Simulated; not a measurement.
System: rock-salt BaSe. Method: HSE06-D3(BJ) (PAW).

Run with plane-wave cutoff 460 eV, 8×8×8 k mesh, Fermi–Dirac smearing 0.01 eV, scalar-relativistic PAW data made under PBE.

The cell is scaled about its equilibrium volume:

| V (Å³/atom) | P (GPa) | direct gap at Γ (eV) | smallest gap on the k mesh (eV) |
|---|---|---|---|
| 32.879 | 2.54 | 4.474 | 2.628 |
| 33.745 | 1.21 | 4.340 | 2.683 |
| 34.610 | 0.05 | 4.213 | 2.733 |
| 35.276 | -0.74 | 4.120 | 2.768 |
| 36.340 | -1.84 | 3.977 | 2.818 |

The fundamental gap (2.74 eV at the equilibrium volume, on the SCF mesh) lies elsewhere than Γ–Γ.

Measured, for comparison: band gap 3.42 eV (2 K, zero-point motion not removed, indirect Γ–X, single crystal, as cited; as tabulated in Sobolev et al. (2017), doi:10.1007/s10812-017-0427-1).

Spin–orbit coupling is not included.
